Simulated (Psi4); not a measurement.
# BHLYP/6-311+G(d,p) run of C2H4F2 (1,1-difluoroethane)

What is the vertical ionisation energy of C2H4F2 (1,1-difluoroethane) at BHLYP/6-311+G**? 

The results are computed with Psi4 1.11.

1 further run of the same task is left out (set aside as unsound or not needed).

**Measured values to compare with.**

NIST CCCBDB quotes, for the gas: dipole moment 2.27 D.

The results are compared with them further down.

**1. The molecule**

The species is C2H4F2 (8 atoms), meant as a singlet with charge 0. SMILES: `CC(F)F`. The shape is that of a PBE0-D4/def2-TZVP optimisation.

Bond lengths: C1–C2 1.497 Å, C2–F3 1.361 Å, C2–F4 1.361 Å, C1–H5 1.091 Å, C1–H6 1.091 Å, C1–H7 1.090 Å, C2–H8 1.095 Å. Some angles: C1–C2–F3 110.3°, C1–C2–F4 110.3°, F3–C2–F4 107.0°, C1–C2–H8 114.0°, F3–C2–H8 107.5°, F4–C2–H8 107.5°, C2–C1–H5 109.4°, C2–C1–H6 109.9°, C2–C1–H7 109.9°, H5–C1–H6 109.3°.

**2. Energy and forces at BHLYP/6-311+G(d,p)**

Input file c2h4f2.json:

```json
{
  "schema_name": "qcschema_input",
  "schema_version": 1,
  "molecule": {
    "schema_name": "qcschema_molecule",
    "schema_version": 2,
    "symbols": ["C", "C", "F", "F", "H", "H", "H", "H"],
    "geometry": [0.0062361, 1.46945103, 0.04403062, -0.09826576, -1.3572013, -0.01549575, 1.74894153, -2.34968546, 1.47228562, 0.31785193, -2.21494799, -2.40354266, 1.85457722, 2.10118648, -0.61491688, -0.29706495, 2.14068175, 1.96871668, -1.45697884, 2.24990792, -1.1791891, -1.90125345, -2.14748477, 0.62266476],
    "molecular_charge": 0,
    "molecular_multiplicity": 1,
    "fix_symmetry": "c1"
  },
  "driver": "gradient",
  "model": {
    "method": "bhhlyp",
    "basis": "6-311+G**"
  },
  "keywords": {
    "puream": true,
    "e_convergence": 1e-09,
    "d_convergence": 1e-08,
    "scf_type": "pk",
    "dft_radial_points": 99,
    "dft_spherical_points": 590,
    "scf_properties": ["MULLIKEN_CHARGES", "DIPOLE", "LOWDIN_CHARGES"]
  }
}
```

The run is started by

```
psi4 --qcschema c2h4f2.json -n 1 --memory 1600MB
```

stdout:

```text
Psi4 1.11 release

gradient() will perform analytic gradient computation.

   => Loading Basis Set <=

    Name: 6-311+G**
    Role: ORBITAL
    Keyword: BASIS

         ---------------------------------------------------------
                                   SCF
                              RKS Reference
                        1 Threads,   1525 MiB Core
         ---------------------------------------------------------

  ==> Geometry <==

    Molecular point group: c1
    Full point group: C1

    Geometry (in Bohr), charge = 0, multiplicity = 1:

       Center              X                  Y                   Z               Mass
    ------------   -----------------  -----------------  -----------------  -----------------
         C           -0.544235672200     2.696132644277     0.294627903133    12.000000000000
         C           -0.648737532200    -0.130519685723     0.235101533133    12.000000000000
         F            1.198469757800    -1.123003845723     1.722882903133    18.998403162730
         F           -0.232619842200    -0.988266375723    -2.152945376867    18.998403162730
         H            1.304105447800     3.327868094277    -0.364319596867     1.007825032230
         H           -0.847536722200     3.367363364277     2.219313963133     1.007825032230
         H           -2.007450612200     3.476589534277    -0.928591816867     1.007825032230
         H           -2.451725222200    -0.920803155723     0.873262043133     1.007825032230

  Running in c1 symmetry.

  Rotational constants: A =      0.31832  B =      0.30108  C =      0.17357 [cm^-1]
  Rotational constants: A =   9542.84747  B =   9026.21242  C =   5203.55786 [MHz]
  Nuclear repulsion =  132.710582025811732

  Charge       = 0
  Multiplicity = 1
  Electrons    = 34
  Nalpha       = 17
  Nbeta        = 17

  ==> Algorithm <==

  SCF Algorithm Type is PK.
  DIIS enabled.
  MOM disabled.
  Fractional occupation disabled.
  Guess Type is SAD.
  Energy threshold   = 1.00e-09
  Density threshold  = 1.00e-08
  Integral threshold = 1.00e-12

  ==> Primary Basis <==

  Basis Set: 6-311+G**
    Blend: 6-311+G**
    Number of shells: 56
    Number of basis functions: 112
    Number of Cartesian functions: 116
    Spherical Harmonics?: true
    Max angular momentum: 2

  ==> DFT Potential <==

   => LibXC <=

    Version 7.1.2

   => Composite Functional: BHANDHLYP <=

    BHandHLYP Hyb-GGA Exchange-Correlation Functional

    Defined through Gaussian implementation.

    Deriv               =              1
    GGA                 =           TRUE
    Meta                =          FALSE

    Exchange Hybrid     =           TRUE
    MP2 Hybrid          =          FALSE

   => Exchange Functionals <=

    0.5000         Becke 88

   => Exact (HF) Exchange <=

    0.5000               HF

   => Correlation Functionals <=

    1.0000   Lee, Yang & Parr

   => LibXC Density Thresholds  <==

    XC_HYB_GGA_XC_BHANDHLYP:  1.00E-15

   => Molecular Quadrature <=

    Radial Scheme          =       TREUTLER
    Pruning Scheme         =           NONE
    Nuclear Scheme         =       TREUTLER

    Blocking Scheme        =         OCTREE
    BS radius alpha        =              1
    Pruning alpha          =              1
    Radial Points          =             99
    Spherical Points       =            590
    Total Points           =         446780
    Total Blocks           =           3178
    Max Points             =            256
    Max Functions          =            112
    Weights Tolerance      =       1.00E-15

  ==> Integral Setup <==

  Using in-core PK algorithm.
   Calculation information:
      Number of atoms:                   8
      Number of AO shells:              56
      Number of primitives:            100
      Number of atomic orbitals:       116
      Number of basis functions:       112

      Integral cutoff                 1.00e-12
      Number of threads:                 1

  Performing in-core PK
  Using 40049912 doubles for integral storage.
  We computed 1205281 shell quartets total.
  Whereas there are 1274406 unique shell quartets.

  ==> DiskJK: Disk-Based J/K Matrices <==

    J tasked:                  Yes
    K tasked:                  Yes
    wK tasked:                  No
    Memory [MiB]:             1029
    Schwarz Cutoff:          1E-12

  Cached 9.1% of DFT collocation blocks in 0.109 [GiB].

  Minimum eigenvalue in the overlap matrix is 1.5616341433E-04.
  Reciprocal condition number of the overlap matrix is 1.7800727710E-05.
    Using symmetric orthogonalization.

  ==> Pre-Iterations <==

  SCF Guess: Superposition of Atomic Densities via on-the-fly atomic UHF (no occupation information).

   -------------------------
    Irrep   Nso     Nmo
   -------------------------
     A        112     112
   -------------------------
    Total     112     112
   -------------------------

  ==> Iterations <==

                        Total Energy        Delta E     RMS |[F,P]|

   @RKS iter SAD:  -277.72142873613336   -2.77721e+02   0.00000e+00
   @RKS iter   1:  -278.11764531381181   -3.96217e-01   5.37443e-03 ADIIS/DIIS
   @RKS iter   2:  -278.17947146875883   -6.18262e-02   4.29251e-03 ADIIS/DIIS
   @RKS iter   3:  -278.27228550432153   -9.28140e-02   3.72545e-04 ADIIS/DIIS
   @RKS iter   4:  -278.27268515298994   -3.99649e-04   2.04798e-04 ADIIS/DIIS
   @RKS iter   5:  -278.27286558815445   -1.80435e-04   2.14838e-05 DIIS
   @RKS iter   6:  -278.27286840104830   -2.81289e-06   3.28177e-06 DIIS
   @RKS iter   7:  -278.27286848120599   -8.01577e-08   1.39036e-06 DIIS
   @RKS iter   8:  -278.27286849212777   -1.09218e-08   2.23783e-07 DIIS
   @RKS iter   9:  -278.27286849251220   -3.84432e-10   4.10252e-08 DIIS
   @RKS iter  10:  -278.27286849252852   -1.63141e-11   8.40862e-09 DIIS
  Energy and wave function converged.

  ==> Post-Iterations <==

   Electrons on quadrature grid:
      Ntotal   =   33.9999996751 ; deviation = -3.249e-07

    Orbital Energies [Eh]
    ---------------------

    Doubly Occupied:

       1A    -25.313644     2A    -25.313608     3A    -10.755846
       4A    -10.597996     5A     -1.420191     6A     -1.359058
       7A     -0.896452     8A     -0.757546     9A     -0.652788
      10A     -0.640577    11A     -0.602257    12A     -0.532609
      13A     -0.509802    14A     -0.504414    15A     -0.477409
      16A     -0.475595    17A     -0.423266

    Virtual:

      18A      0.026771    19A      0.045786    20A      0.064978
      21A      0.065298    22A      0.087622    23A      0.092033
      24A      0.094881    25A      0.155915    26A      0.168634
      27A      0.169656    28A      0.211505    29A      0.233368
      30A      0.248215    31A      0.266677    32A      0.270135
      33A      0.281153    34A      0.314820    35A      0.331335
      36A      0.343099    37A      0.364727    38A      0.377052
      39A      0.402780    40A      0.403584    41A      0.470700
      42A      0.518261    43A      0.523452    44A      0.577600
      45A      0.634666    46A      0.647344    47A      0.657016
      48A      0.725560    49A      0.728743    50A      0.751454
      51A      0.894388    52A      1.025147    53A      1.058437
      54A      1.150778    55A      1.337772    56A      1.350190
      57A      1.386605    58A      1.431287    59A      1.492340
      60A      1.510739    61A      1.530412    62A      1.535809
      63A      1.548595    64A      1.605503    65A      1.630514
      66A      1.652920    67A      1.692161    68A      1.776029
      69A      1.797116    70A      1.908413    71A      1.931580
      72A      1.977302    73A      2.036643    74A      2.075927
      75A      2.109106    76A      2.241767    77A      2.336518
      78A      2.410031    79A      2.554133    80A      2.622900
      81A      2.643343    82A      2.654155    83A      2.663779
      84A      2.685023    85A      2.775519    86A      2.896101
      87A      3.109283    88A      3.156869    89A      3.444671
      90A      3.854806    91A      3.868584    92A      3.911776
      93A      3.929644    94A      3.934654    95A      3.991815
      96A      4.054752    97A      4.088906    98A      4.222083
      99A      4.324378   100A      4.455231   101A      4.926710
     102A      5.068909   103A      6.511662   104A      6.535173
     105A      6.585422   106A      6.587240   107A      6.778431
     108A      6.951549   109A     24.071858   110A     24.355609
     111A     67.471491   112A     67.510753

    Final Occupation by Irrep:
              A
    DOCC [    17 ]
    NA   [    17 ]
    NB   [    17 ]

  @RKS Final Energy:  -278.27286849252852

   => Energetics <=

    Nuclear Repulsion Energy =            132.7105820258117319
    One-Electron Energy =                -647.1031867635430217
    Two-Electron Energy =                 253.3550196487976507
    DFT Exchange-Correlation Energy =     -17.2352834035948312
    Empirical Dispersion Energy =           0.0000000000000000
    VV10 Nonlocal Energy =                  0.0000000000000000
    Total Energy =                       -278.2728684925284597

Computation Completed

Properties will be evaluated at   0.000000,   0.000000,   0.000000 [a0]

Properties computed using the SCF density matrix

 Multipole Moments:

 ------------------------------------------------------------------------------------
     Multipole            Electronic (a.u.)      Nuclear  (a.u.)        Total (a.u.)
 ------------------------------------------------------------------------------------

 L = 1.  Multiply by 2.5417464519 to convert [e a0] to [Debye]
 Dipole X            :          1.8199637           -2.4677971           -0.6478334
 Dipole Y            :         -4.9277972            5.6432636            0.7154664
 Dipole Z            :         -0.8432155            1.1074789            0.2642634
 Magnitude           :                                                    1.0007075

 ------------------------------------------------------------------------------------
  Mulliken Charges: (a.u.)
   Center  Symbol    Alpha    Beta     Spin     Total
       1     C     3.19087  3.19087  0.00000 -0.38174
       2     C     2.94082  2.94082  0.00000  0.11837
       3     F     4.59108  4.59108  0.00000 -0.18215
       4     F     4.59112  4.59112  0.00000 -0.18224
       5     H     0.41779  0.41779  0.00000  0.16442
       6     H     0.42200  0.42200  0.00000  0.15601
       7     H     0.42198  0.42198  0.00000  0.15604
       8     H     0.42435  0.42435  0.00000  0.15130

   Total alpha = 17.00000, Total beta = 17.00000, Total charge =  0.00000

  Lowdin Charges: (a.u.)
   Center  Symbol    Alpha    Beta     Spin     Total
       1     C     3.04320  3.04320  0.00000 -0.08640
       2     C     2.93659  2.93659  0.00000  0.12683
       3     F     4.58197  4.58197  0.00000 -0.16394
       4     F     4.58203  4.58203  0.00000 -0.16405
       5     H     0.46210  0.46210  0.00000  0.07580
       6     H     0.46573  0.46573  0.00000  0.06854
       7     H     0.46573  0.46573  0.00000  0.06853
       8     H     0.46265  0.46265  0.00000  0.07469

  Total alpha = 17.00000, Total beta = 17.00000, Total charge =  0.00000

	total time  =         19 seconds =       0.32 minutes

         ------------------------------------------------------------
                                   SCF GRAD
         ------------------------------------------------------------

  ==> Geometry <==

    Molecular point group: c1
    Full point group: C1

    Geometry (in Bohr), charge = 0, multiplicity = 1:

       Center              X                  Y                   Z               Mass
    ------------   -----------------  -----------------  -----------------  -----------------
         C           -0.544235672200     2.696132644277     0.294627903133    12.000000000000
         C           -0.648737532200    -0.130519685723     0.235101533133    12.000000000000
         F            1.198469757800    -1.123003845723     1.722882903133    18.998403162730
         F           -0.232619842200    -0.988266375723    -2.152945376867    18.998403162730
         H            1.304105447800     3.327868094277    -0.364319596867     1.007825032230
         H           -0.847536722200     3.367363364277     2.219313963133     1.007825032230
         H           -2.007450612200     3.476589534277    -0.928591816867     1.007825032230
         H           -2.451725222200    -0.920803155723     0.873262043133     1.007825032230

  Nuclear repulsion =  132.710582025811732

  ==> Basis Set <==

  Basis Set: 6-311+G**
    Blend: 6-311+G**
    Number of shells: 56
    Number of basis functions: 112
    Number of Cartesian functions: 116
    Spherical Harmonics?: true
    Max angular momentum: 2

  ==> DirectJKGrad: Integral-Direct SCF Gradients <==

    Gradient:                    1
    J tasked:                  Yes
    K tasked:                  Yes
    wK tasked:                  No
    Integrals threads:           1
    Schwarz Cutoff:          1E-12

  ==> DFT Potential <==

   => LibXC <=

    Version 7.1.2

   => Composite Functional: BHANDHLYP <=

    BHandHLYP Hyb-GGA Exchange-Correlation Functional

    Defined through Gaussian implementation.

    Deriv               =              1
    GGA                 =           TRUE
    Meta                =          FALSE

    Exchange Hybrid     =           TRUE
    MP2 Hybrid          =          FALSE

   => Exchange Functionals <=

    0.5000         Becke 88

   => Exact (HF) Exchange <=

    0.5000               HF

   => Correlation Functionals <=

    1.0000   Lee, Yang & Parr

   => LibXC Density Thresholds  <==

    XC_HYB_GGA_XC_BHANDHLYP:  1.00E-15

   => Molecular Quadrature <=

    Radial Scheme          =       TREUTLER
    Pruning Scheme         =           NONE
    Nuclear Scheme         =       TREUTLER

    Blocking Scheme        =         OCTREE
    BS radius alpha        =              1
    Pruning alpha          =              1
    Radial Points          =             99
    Spherical Points       =            590
    Total Points           =         446780
    Total Blocks           =           3178
    Max Points             =            256
    Max Functions          =            112
    Weights Tolerance      =       1.00E-15

  -Total Gradient:
     Atom            X                  Y                   Z
    ------   -----------------  -----------------  -----------------
       1       -0.000835852743    -0.002715866869     0.000152657488
       2        0.004561542410     0.002731134609    -0.001532385815
       3        0.002962292892    -0.001337501289     0.003349138760
       4        0.000047086516    -0.001071205810    -0.004587270569
       5        0.004069343376     0.001198186899    -0.001445762633
       6       -0.000729261636     0.001598647176     0.004083691436
       7       -0.003137561628     0.001813292745    -0.002502156918
       8       -0.006949545427    -0.002212771676     0.002486639167

	total time  =          7 seconds =       0.12 minutes

    Psi4 run time: 0:00:25.29
```

The result, in JSON:

```text
{
 "driver": "gradient",
 "model": {
  "method": "bhhlyp",
  "basis": "6-311+G**"
 },
 "success": true,
 "return_result": [-0.0008358527430401475, -0.002715866868635581, 0.00015265748806325458, 0.004561542409628503, 0.002731134609454712, -0.0015323858145362863, 0.0029622928915640084, -0.0013375012885425488, 0.0033491387603622608, 4.708651592447849e-05, -0.0010712058103587302, -0.004587270569190921, 0.004069343375720361, 0.0011981868991972275, -0.0014457626331834048, -0.0007292616359118771, 0.001598647176162163, 0.004083691436170808, -0.003137561627548996, 0.0018132927452032474, -0.002502156917721682, -0.006949545426684203, -0.0022127716759433036, 0.002486639167050969],
 "properties": {
  "calcinfo_nbasis": 112,
  "calcinfo_nmo": 112,
  "calcinfo_nalpha": 17,
  "calcinfo_nbeta": 17,
  "calcinfo_natom": 8,
  "nuclear_repulsion_energy": 132.71058202581173,
  "return_energy": -278.2728684925285,
  "return_gradient": [-0.0008358527430401475, -0.002715866868635581, 0.00015265748806325458, 0.004561542409628503, 0.002731134609454712, -0.0015323858145362863, 0.0029622928915640084, -0.0013375012885425488, 0.0033491387603622608, 4.708651592447849e-05, -0.0010712058103587302, -0.004587270569190921, 0.004069343375720361, 0.0011981868991972275, -0.0014457626331834048, -0.0007292616359118771, 0.001598647176162163, 0.004083691436170808, -0.003137561627548996, 0.0018132927452032474, -0.002502156917721682, -0.006949545426684203, -0.0022127716759433036, 0.002486639167050969],
  "scf_one_electron_energy": -647.103186763543,
  "scf_two_electron_energy": 253.35501964879765,
  "scf_xc_energy": -17.23528340359483,
  "scf_dipole_moment": [-0.6478334257516054, 0.7154663660738514, 0.2642634324597133],
  "scf_total_energy": -278.2728684925285,
  "scf_total_gradient": [-0.0008358527430401475, -0.002715866868635581, 0.00015265748806325458, 0.004561542409628503, 0.002731134609454712, -0.0015323858145362863, 0.0029622928915640084, -0.0013375012885425488, 0.0033491387603622608, 4.708651592447849e-05, -0.0010712058103587302, -0.004587270569190921, 0.004069343375720361, 0.0011981868991972275, -0.0014457626331834048, -0.0007292616359118771, 0.001598647176162163, 0.004083691436170808, -0.003137561627548996, 0.0018132927452032474, -0.002502156917721682, -0.006949545426684203, -0.0022127716759433036, 0.002486639167050969],
  "scf_iterations": 10
 }
}
```

Run time: 26 s. Hardware: 1 thread of Intel Xeon Platinum 8488C (Sapphire Rapids), shared host; peak memory 0.65 GiB.

(Part 1 of 2 ends here.)
